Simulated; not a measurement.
Task: Pb (fcc (Cu type), Fm-3m) is relaxed with r²SCAN+D4 in a plane-wave PAW code. What lattice parameters of the conventional cell result?

Result: a = 4.971 Å.

Measured, for comparison: a (Å) 4.902 [static lattice; 0 K; as given in Gábor I. Csonka, John P. Perdew, Adrienn Ruzsinszky et al., Physical Review B (2009), arXiv:0903.4037] against 4.971. The calculation is for a static lattice.

Symmetry was held in the r²SCAN+D4 relaxation. The pairwise dispersion correction was not fitted to metals. Scalar-relativistic: spin–orbit coupling is off unless named, which matters more the heavier the elements.

Potentials: the later of the program's two PAW sets.
